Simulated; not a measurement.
# Mg₂− (sextet): one geometry, many settings

Aim: run Mg₂− (sextet) at one geometry under a spread of methods and options, and see what each costs and gives.

Computed with an electronic-structure code, Gaussian basis. Level: the settings change from run to run.

18 further runs of the same task are left out: 9 that didn't finish, 9 set aside as unsound or not needed. Runs told in other sessions of the task aren't counted.

### Step 1. The geometry

The geometry is a PBE0/def2-TZVPD stationary point (not a proven minimum) of the parent state, kept for this charge and spin.

2 atoms, charge -1, spin multiplicity 6.

Atoms are counted from 1 here; the program's logs count them from 0.

Bond lengths: Mg1–Mg2 2.707 Å.

### Step 2. CCSD on UHF/def2-SVPD

in.yaml reads:

```yaml
crystal:
  periodic: [false, false, false]
  atoms:
    - {symbol: Mg, position_ang: [0.000000, 0.000000, 0.000000]}
    - {symbol: Mg, position_ang: [0.000000, 0.000000, 2.706600]}
basis:
  gaussian: {orbitals: def2-SVPD}
total_charge: -1
magnetization: {spin_polarized: true, initial_magnetization: 5}
correlation: {method: ccsd, electrons: outside_noble_gas}
accuracy: high
```

Command:

```sh
$ dft run in.yaml --threads 1 --pin off --events-out ev --progress --plain --max-ram 2393MiB
```

What it wrote, shortened:

```text
Functional definition: HF
  name "HF"
  cite "Fock, Z. Phys. 61, 126 (1930) doi:10.1007/BF01340294"
  parent pbe
[...]
661 factors; integrals over basis functions are off by at most 3.0e-9 eV
[...]
mean field -10857.02612893 eV, -398.9883510815 hartree, gradient 6.1e-8 eV, S^2 8.750026; 13 other end points of the search recorded, 0 dependent functions left out
determinant -10857.02612893 eV, -398.9883510815 hartree, with singles and doubles -10857.82640955 eV, -399.0177608518 hartree
determinant -10855.55652518 eV, -398.9343441398 hartree, with singles and doubles -10856.12535283 eV, -398.9552481706 hartree
determinant -10855.55557519 eV, -398.9343092284 hartree, with singles and doubles -10856.31072852 eV, -398.9620606013 hartree
determinant -10855.13612973 eV, -398.9188948919 hartree, with singles and doubles -10855.97523959 eV, -398.9497316106 hartree
determinant -10854.80763015 eV, -398.9068227550 hartree, with singles and doubles -10855.70979601 eV, -398.9399767388 hartree
determinant -10854.65484735 eV, -398.9012080908 hartree, with singles and doubles -10855.30786751 eV, -398.9252061389 hartree
determinant -10854.23457765 eV, -398.8857634640 hartree, with singles and doubles -10854.73850752 eV, -398.9042825455 hartree
10 core orbitals not correlated: weight in the atoms' cores, before any rotation towards them, 1.000 or more for the frozen orbitals, at most 0.000 for the correlated occupied ones
reference -10857.02612893 eV, -398.9883510815 hartree; 5, 0 occupied and 27, 32 virtual orbitals, 661 factors
second order -0.52408725 eV of doubles, -0.00000000 eV of singles
cycle   1  -0.80052945 eV  change   -2.5e-4 eV  update   1.3e-4
[...]
cycle  15  -0.80068573 eV  change   1.3e-10 eV  update  2.0e-10
Total energy: -10857.82681466 eV, -399.0177757393 hartree
```

Wall time 1 s (1 thread of AMD EPYC 9B45, shared host).

From the report: ⟨S²⟩ of the determinant 8.750 (pure sextet: 8.75); correlation -0.8007 eV; T1 0.016; largest double amplitude 0.06.

### Step 3. CASCI(7,6)/6-31G

in.yaml reads:

```yaml
crystal:
  periodic: [false, false, false]
  atoms:
    - {symbol: Mg, position_ang: [0.000000, 0.000000, 0.000000]}
    - {symbol: Mg, position_ang: [0.000000, 0.000000, 2.706600]}
basis:
  gaussian: {orbitals: 6-31G}
total_charge: -1
magnetization: {spin_polarized: false, initial_magnetization: 5}
correlation: {active_space: {window: {electrons: 7, orbitals: 6}, fixed_orbitals: true}}
```

The command is unchanged.

What it wrote:

```text
Functional definition: HF
  name "HF"
  cite "Fock, Z. Phys. 61, 126 (1930) doi:10.1007/BF01340294"
  parent pbe
  exchange = exact_x
  correlation = 0
264 factors; integrals over basis functions are off by at most 8.5e-5 eV
mean field evaluation 1: about -10857.5875 eV, gradient 9.2e0 eV
mean field evaluation 2: about -10857.6435 eV, gradient 9.2e0 eV
mean field evaluation 4: about -10859.8871 eV, gradient 4.0e-1 eV
mean field evaluation 8: about -10859.8888 eV, gradient 2.7e-4 eV
mean field evaluation 16: about -10859.7911 eV, gradient 6.7e-1 eV
mean field -10859.88875661 eV, -399.0935507085 hartree, gradient 3.7e-6 eV, S^2 8.750000; 4 other end points of the search recorded, 0 dependent functions left out
reference -10859.88875661 eV, -399.0935507085 hartree; 15, 10 occupied and 11, 16 virtual orbitals, 264 factors
state -10859.88875661 eV, -399.0935507085 hartree
WARN: the results are in doubt because the space or a class takes a part of the degenerate orbitals at -58.8138 eV
Total energy: -10859.88875661 eV, -399.0935507085 hartree
In doubt: the space or a class takes a part of the degenerate orbitals at -58.8138 eV
```

Wall time 0.09 s (1 thread of AMD EPYC 9B45, shared host).

From the report: 1 determinant; active occupations 2.00, 1.00, 1.00, 1.00, 1.00, 1.00. With so small a space the active step adds no correlation: the energy is the mean field's. Mind the lines of doubt at the end of the log.

### Step 4. MRCISD+Q(9,7)/STO-3G

in.yaml reads:

```yaml
crystal:
  periodic: [false, false, false]
  atoms:
    - {symbol: Mg, position_ang: [0.000000, 0.000000, 0.000000]}
    - {symbol: Mg, position_ang: [0.000000, 0.000000, 2.706600]}
basis:
  gaussian: {orbitals: STO-3G}
total_charge: -1
magnetization: {spin_polarized: false, initial_magnetization: 5}
correlation: {method: fic_mrcisd_q, electrons: all, active_space: {window: {electrons: 9, orbitals: 7}}}
```

Launched as before.

What it wrote, shortened:

```text
Functional definition: HF
  name "HF"
  cite "Fock, Z. Phys. 61, 126 (1930) doi:10.1007/BF01340294"
  parent pbe
[...]
165 factors; integrals over basis functions are off by at most 2.6e-4 eV
[...]
mean field -10699.83260135 eV, -393.2115954926 hartree, gradient 2.0e-6 eV, S^2 8.750000; 12 other end points of the search recorded, 0 dependent functions left out
reference -10699.23933145 eV, -393.1897932259 hartree; 15, 10 occupied and 3, 8 virtual orbitals, 165 factors
state -10699.84770823 eV, -393.2121506602 hartree
contracted CI cycle   1: correlation 0.00000000 eV, 0.0000000000 hartree, residual 1.02e1 eV
contracted CI cycle   2: correlation -0.85792107 eV, -0.0315280179 hartree, residual 1.88e0 eV
contracted CI cycle   3: correlation -0.96391090 eV, -0.0354230721 hartree, residual 1.40e0 eV
[...]
contracted CI cycle   7: correlation -1.20290988 eV, -0.0442061228 hartree, residual 3.73e-1 eV
contracted CI cycle   8: correlation -1.20420050 eV, -0.0442535520 hartree, residual 9.06e-2 eV
contracted CI cycle   9: correlation -1.20429288 eV, -0.0442569471 hartree, residual 3.40e-2 eV
contracted CI cycle  10: correlation -1.20430591 eV, -0.0442574257 hartree, residual 1.20e-2 eV
contracted CI cycle  11: correlation -1.20430734 eV, -0.0442574785 hartree, residual 3.97e-3 eV
contracted CI cycle  12: correlation -1.20430756 eV, -0.0442574865 hartree, residual 2.46e-3 eV
contracted CI cycle  13: correlation -1.20430768 eV, -0.0442574909 hartree, residual 1.58e-3 eV
contracted CI cycle  14: correlation -1.20430770 eV, -0.0442574918 hartree, residual 4.49e-4 eV
contracted CI cycle  15: correlation -1.20430770 eV, -0.0442574918 hartree, residual 1.89e-4 eV
state -10699.84770823 eV, -393.2121506602 hartree; corrected -10701.37388545 eV, -393.2682366384 hartree
Total energy: -10701.37388545 eV, -393.2682366384 hartree
```

It took 0.96 s on 1 thread of AMD EPYC 9B45, shared host.

From the report: 12 determinants; active occupations 2.00, 2.00, 1.00, 1.00, 1.00, 1.00, 1.00.

### Step 5. MRCISD+Q(5,8)/6-31G*

in.yaml reads:

```yaml
crystal:
  periodic: [false, false, false]
  atoms:
    - {symbol: Mg, position_ang: [0.000000, 0.000000, 0.000000]}
    - {symbol: Mg, position_ang: [0.000000, 0.000000, 2.706600]}
basis:
  gaussian: {orbitals: "6-31G*"}
total_charge: -1
magnetization: {spin_polarized: false, initial_magnetization: 5}
correlation: {method: fic_mrcisd_q, electrons: outside_noble_gas, active_space: {window: {electrons: 5, orbitals: 8}, states: [{multiplicity: 6, weights: [0.5, 0.5, 0.5]}], root: 1}}
```

Launched as before.

What it wrote, shortened:

```text
Functional definition: HF
  name "HF"
  cite "Fock, Z. Phys. 61, 126 (1930) doi:10.1007/BF01340294"
  parent pbe
[...]
534 factors; integrals over basis functions are off by at most 1.1e-7 eV
[...]
mean field -10860.16837994 eV, -399.1038266761 hartree, gradient 1.1e-6 eV, S^2 8.750000; 4 other end points of the search recorded, 0 dependent functions left out
reference -10860.16837994 eV, -399.1038266761 hartree; 15, 10 occupied and 23, 28 virtual orbitals, 534 factors
state -10860.32972105 eV, -399.1097558526 hartree
state -10858.74802632 eV, -399.0516296433 hartree
state -10858.74802632 eV, -399.0516296433 hartree
contracted CI cycle   1: correlation 0.00000000 eV, 0.0000000000 hartree, residual 3.34e0 eV
contracted CI cycle   2: correlation -0.57415802 eV, -0.0210999179 hartree, residual 7.83e-1 eV
[...]
contracted CI cycle   7: correlation -0.56699665 eV, -0.0208367425 hartree, residual 8.16e-4 eV
contracted CI cycle   1: correlation 0.00000000 eV, 0.0000000000 hartree, residual 3.20e0 eV
contracted CI cycle   2: correlation -0.53851594 eV, -0.0197900958 hartree, residual 7.38e-1 eV
contracted CI cycle   3: correlation -0.56599239 eV, -0.0207998367 hartree, residual 1.45e-1 eV
contracted CI cycle   4: correlation -0.56693596 eV, -0.0208345122 hartree, residual 3.28e-2 eV
contracted CI cycle   5: correlation -0.56699147 eV, -0.0208365523 hartree, residual 9.76e-3 eV
contracted CI cycle   6: correlation -0.56699627 eV, -0.0208367287 hartree, residual 2.69e-3 eV
contracted CI cycle   7: correlation -0.56699665 eV, -0.0208367425 hartree, residual 8.16e-4 eV
state -10858.74802632 eV, -399.0516296433 hartree; corrected -10859.33499598 eV, -399.0732003807 hartree
state -10858.74802632 eV, -399.0516296433 hartree; corrected -10859.33499598 eV, -399.0732003807 hartree
Total energy: -10859.33499598 eV, -399.0732003807 hartree
```

Wall time 1.4 s (1 thread of AMD EPYC 9B45, shared host).

From the report: 8 determinants; active occupations (of the averaged states) 1.00, 0.99, 0.99, 0.98, 0.35, 0.35, 0.34, 0.01.

### Step 6. BCCD on ROHF/pcseg-2

in.yaml reads:

```yaml
crystal:
  periodic: [false, false, false]
  atoms:
    - {symbol: Mg, position_ang: [0.000000, 0.000000, 0.000000]}
    - {symbol: Mg, position_ang: [0.000000, 0.000000, 2.706600]}
basis:
  gaussian: {orbitals: pcseg-2}
total_charge: -1
magnetization: {spin_polarized: false, initial_magnetization: 5}
correlation: {method: bccd, electrons: all, diis_vectors: 4}
scf: {lower_state_search: light}
output: {forces: true}
```

Launched as before.

What it wrote, shortened:

```text
Functional definition: HF
  name "HF"
  cite "Fock, Z. Phys. 61, 126 (1930) doi:10.1007/BF01340294"
  parent pbe
[...]
334 factors; integrals over basis functions are off by at most 1.2e-3 eV
[...]
mean field -10860.35289589 eV, -399.1106075123 hartree, gradient 2.2e-6 eV, S^2 8.750000; 9 other end points of the search recorded, 0 dependent functions left out
[...]
determinant -10860.35289589 eV, -399.1106075123 hartree, with singles and doubles -10861.87222228 eV, -399.1664417274 hartree
determinant -10858.84702889 eV, -399.0552679208 hartree, with singles and doubles -10860.09231860 eV, -399.1010314735 hartree
determinant -10858.79463959 eV, -399.0533426497 hartree, with singles and doubles -10860.17671940 eV, -399.1041331458 hartree
determinant -10858.16139189 eV, -399.0300712258 hartree, with singles and doubles -10859.97289382 eV, -399.0966426939 hartree
reference -10860.35289589 eV, -399.1106075123 hartree; 15, 10 occupied and 23, 28 virtual orbitals, 334 factors
second order -1.26593048 eV of doubles, -0.00125567 eV of singles
cycle   1  -1.51752968 eV  change    1.8e-3 eV  update   1.6e-3
[...]
cycle   8  -1.51661757 eV  change    6.7e-8 eV  update   2.3e-7
[...]
Total energy: -10861.86951345 eV, -399.1663421798 hartree
Atom 0 at     0.000000     0.000000     0.000000 Å, force     0.000000    -0.000000    -0.626764 eV/Å
Atom 1 at     0.000000     0.000000     2.706600 Å, force     0.000000    -0.000000     0.626764 eV/Å
Dipole moment:    -0.000000     0.000000    -0.000000 e Å
```

Wall time 2.9 s (1 thread of AMD EPYC 9B45, shared host).

From the report: correlation -1.5166 eV; largest double amplitude 0.12.

### Step 7. CASSCF(11,9)/def2-mTZVP

in.yaml reads:

```yaml
crystal:
  periodic: [false, false, false]
  atoms:
    - {symbol: Mg, position_ang: [0.000000, 0.000000, 0.000000]}
    - {symbol: Mg, position_ang: [0.000000, 0.000000, 2.706600]}
basis:
  gaussian: {orbitals: def2-mTZVP, fitting: {mean_field: def2-universal-jkfit}}
total_charge: -1
magnetization: {spin_polarized: false, initial_magnetization: 5}
correlation: {active_space: {window: {electrons: 11, orbitals: 9}}}
scf: {lower_state_search: full}
output: {forces: true}
```

Launched as before.

What it wrote, shortened:

```text
Functional definition: HF
  name "HF"
  cite "Fock, Z. Phys. 61, 126 (1930) doi:10.1007/BF01340294"
  parent pbe
[...]
224 factors; integrals over basis functions are off by at most 1.6e-3 eV
[...]
mean field -10851.43814814 eV, -398.7829965753 hartree, gradient 2.3e-6 eV, S^2 8.750000; 27 other end points of the search recorded, 0 dependent functions left out
reference -10851.43814814 eV, -398.7829965753 hartree; 15, 10 occupied and 13, 18 virtual orbitals, 224 factors
state -10851.64373639 eV, -398.7905518041 hartree
[...]
Total energy: -10851.64373639 eV, -398.7905518041 hartree
Atom 0 at     0.000000     0.000000     0.000000 Å, force    -0.000000     0.000000     1.901014 eV/Å
Atom 1 at     0.000000     0.000000     2.706600 Å, force     0.000000    -0.000000    -1.901014 eV/Å
Dipole moment:    -0.000003    -0.001902    -0.004477 e Å
```

Run time: 9 s. Hardware: 1 thread of AMD EPYC 9B45, shared host.

From the report: 756 determinants; active occupations 2.00, 2.00, 2.00, 1.00, 1.00, 1.00, 1.00, 1.00, 0.00.

### Step 8. BCCD on UHF/6-31++G**

in.yaml reads:

```yaml
crystal:
  periodic: [false, false, false]
  atoms:
    - {symbol: Mg, position_ang: [0.000000, 0.000000, 0.000000]}
    - {symbol: Mg, position_ang: [0.000000, 0.000000, 2.706600]}
basis:
  gaussian: {orbitals: "6-31++G**"}
total_charge: -1
magnetization: {spin_polarized: true, initial_magnetization: 5}
correlation: {method: bccd, electrons: outside_noble_gas}
output: {forces: true}
```

Launched as before.

What it wrote, shortened:

```text
Functional definition: HF
  name "HF"
  cite "Fock, Z. Phys. 61, 126 (1930) doi:10.1007/BF01340294"
  parent pbe
[...]
352 factors; integrals over basis functions are off by at most 7.0e-4 eV
[...]
mean field -10860.26529998 eV, -399.1073884220 hartree, gradient 1.6e-6 eV, S^2 8.750033; 15 other end points of the search recorded, 0 dependent functions left out
determinant -10860.26529998 eV, -399.1073884220 hartree, with singles and doubles -10861.04596165 eV, -399.1360772093 hartree
determinant -10858.89739443 eV, -399.0571188202 hartree, with singles and doubles -10859.43749365 eV, -399.0769671007 hartree
determinant -10858.86221146 eV, -399.0558258701 hartree, with singles and doubles -10859.56639601 eV, -399.0817041748 hartree
determinant -10858.54369018 eV, -399.0441204289 hartree, with singles and doubles -10859.36517353 eV, -399.0743093851 hartree
[...]
determinant -10858.23610584 eV, -399.0328169127 hartree, with singles and doubles -10858.75368255 eV, -399.0518375061 hartree
determinant -10858.09440229 eV, -399.0276094035 hartree, with singles and doubles -10858.88080951 eV, -399.0565093358 hartree
10 core orbitals not correlated: weight in the atoms' cores, before any rotation towards them, 1.000 or more for the frozen orbitals, at most 0.000 for the correlated occupied ones
reference -10860.26529998 eV, -399.1073884220 hartree; 5, 0 occupied and 31, 36 virtual orbitals, 352 factors
second order -0.52263250 eV of doubles, -0.00000000 eV of singles
cycle   1  -0.78030693 eV  change    3.5e-4 eV  update   2.3e-3
[...]
cycle   9  -0.77958391 eV  change   -2.8e-9 eV  update   2.6e-7
[...]
Total energy: -10861.04488388 eV, -399.1360376021 hartree
Atom 0 at     0.000000     0.000000     0.000000 Å, force     0.000000    -0.000000    -0.823312 eV/Å
Atom 1 at     0.000000     0.000000     2.706600 Å, force     0.000000    -0.000000     0.823312 eV/Å
Dipole moment:    -0.000000     0.000000     0.000000 e Å
```

Run time: 1.4 s. Hardware: 1 thread of AMD EPYC 9B45, shared host.

From the report: ⟨S²⟩ of the determinant 8.750 (pure sextet: 8.75); correlation -0.7796 eV; largest double amplitude 0.07.

### Step 9. BCCD(T) on UHF/STO-3G

in.yaml reads:

```yaml
crystal:
  periodic: [false, false, false]
  atoms:
    - {symbol: Mg, position_ang: [0.000000, 0.000000, 0.000000]}
    - {symbol: Mg, position_ang: [0.000000, 0.000000, 2.706600]}
basis:
  gaussian: {orbitals: STO-3G}
total_charge: -1
magnetization: {spin_polarized: true, initial_magnetization: 5}
correlation: {method: bccd_t, electrons: outside_noble_gas}
output: {forces: true}
```

Launched as before.

What it wrote, shortened:

```text
Functional definition: HF
  name "HF"
  cite "Fock, Z. Phys. 61, 126 (1930) doi:10.1007/BF01340294"
  parent pbe
[...]
165 factors; integrals over basis functions are off by at most 2.6e-4 eV
[...]
mean field -10699.83768447 eV, -393.2117822939 hartree, gradient 1.8e-6 eV, S^2 8.750197; 12 other end points of the search recorded, 0 dependent functions left out
determinant -10699.83768447 eV, -393.2117822939 hartree, with singles and doubles -10700.38143622 eV, -393.2317648021 hartree
determinant -10699.24522777 eV, -393.1900099117 hartree, with singles and doubles -10699.25234616 eV, -393.1902715075 hartree
determinant -10698.92186464 eV, -393.1781265360 hartree, with singles and doubles -10700.49056449 eV, -393.2357751921 hartree
determinant -10697.27513074 eV, -393.1176101812 hartree, with singles and doubles -10697.47719201 eV, -393.1250357959 hartree
[...]
determinant -10696.36679670 eV, -393.0842295208 hartree, with singles and doubles -10699.24429087 eV, -393.1899754812 hartree
10 core orbitals not correlated: weight in the atoms' cores, before any rotation towards them, 0.999 or more for the frozen orbitals, at most 0.000 for the correlated occupied ones
reference -10698.92186464 eV, -393.1781265360 hartree; 5, 0 occupied and 3, 8 virtual orbitals, 165 factors
second order -1.08364267 eV of doubles, -0.00000000 eV of singles
cycle   1  -1.55438224 eV  change    2.8e-4 eV  update   1.1e-4
[...]
cycle   6  -1.55387567 eV  change    9.4e-7 eV  update   2.9e-7
perturbative correction -0.00046166 eV, -0.0000169658 hartree
WARN: these amplitudes may be one of several solutions (largest doubles amplitude 0.36, level shift 4.14 eV)
[...]
Total energy: -10700.47620198 eV, -393.2352473794 hartree
Atom 0 at     0.000000     0.000000     0.000000 Å, force    -0.000000    -0.000000     3.123320 eV/Å
Atom 1 at     0.000000     0.000000     2.706600 Å, force     0.000000     0.000000    -3.123320 eV/Å
Dipole moment:    -0.000000     0.000000     0.000000 e Å
```

It took 0.42 s on 1 thread of AMD EPYC 9B45, shared host.

From the report: ⟨S²⟩ of the determinant 8.750 (pure sextet: 8.75); correlation -1.5543 eV; largest double amplitude 0.36. The report flags that the cluster equations may have other roots.

### Step 10. NEVPT2(11,9)/6-31G*

in.yaml reads:

```yaml
crystal:
  periodic: [false, false, false]
  atoms:
    - {symbol: Mg, position_ang: [0.000000, 0.000000, 0.000000]}
    - {symbol: Mg, position_ang: [0.000000, 0.000000, 2.706600]}
basis:
  gaussian: {orbitals: "6-31G*"}
total_charge: -1
magnetization: {spin_polarized: false, initial_magnetization: 5}
correlation: {method: sc_nevpt2, electrons: valence, active_space: {window: {electrons: 11, orbitals: 9}}}
```

Same command.

What it wrote, shortened:

```text
Functional definition: HF
  name "HF"
  cite "Fock, Z. Phys. 61, 126 (1930) doi:10.1007/BF01340294"
  parent pbe
[...]
274 factors; integrals over basis functions are off by at most 7.2e-4 eV
[...]
mean field -10860.16833837 eV, -399.1038251485 hartree, gradient 3.1e-6 eV, S^2 8.750000; 4 other end points of the search recorded, 0 dependent functions left out
reference -10860.16833837 eV, -399.1038251485 hartree; 15, 10 occupied and 23, 28 virtual orbitals, 274 factors
state -10860.19189620 eV, -399.1046908828 hartree
state -10860.19189620 eV, -399.1046908828 hartree; corrected -10860.81330451 eV, -399.1275272169 hartree
WARN: 2 active orbitals are nearly empty or full. The corrections depend on them more than the energy does, and are more stable in an active space without them
Total energy: -10860.81330451 eV, -399.1275272169 hartree
```

Run time: 3.6 s. Hardware: 1 thread of AMD EPYC 9B45, shared host.

From the report: 378 determinants; active occupations 2.00, 2.00, 2.00, 1.00, 1.00, 1.00, 1.00, 1.00, 0.00. The report marks this result as in doubt.

### Step 11. The runs in one table

 † marks a result that the program doubts.

```
                                              level         correlated  functions  energy (eV)    time
                              CCSD on UHF/def2-SVPD  outside noble gas         42  -10857.8268     1 s
                                 CASCI(7,6)/6-31G †                            26  -10859.8888  0.09 s
                               MRCISD+Q(9,7)/STO-3G                all         18  -10701.3739  0.96 s
MRCISD+Q(5,8)/6-31G* (excited root 1 of an average)  outside noble gas         38  -10859.3350   1.4 s
                               BCCD on ROHF/pcseg-2                all         38  -10861.8695   2.9 s
                            CASSCF(11,9)/def2-mTZVP                            28  -10851.6437     9 s
                              BCCD on UHF/6-31++G**  outside noble gas         46  -10861.0449   1.4 s
                            BCCD(T) on UHF/STO-3G †  outside noble gas         18  -10700.4762  0.42 s
                              NEVPT2(11,9)/6-31G* †            valence         38  -10860.8133   3.6 s
```

### Step 12. Summary of results

| quantity | value |
| --- | --- |
| runs | 9 |
| quickest | CASCI(7,6)/6-31G †, 0.09 s |
| slowest | CASSCF(11,9)/def2-mTZVP, 9 s |

What this shows: Total energies in different bases, with other cores or another treatment of relativity can't be set against each other. CASSCF(11,9)/def2-mTZVP took 100 times as long as CASCI(7,6)/6-31G †; the jobs differ in more than the method.
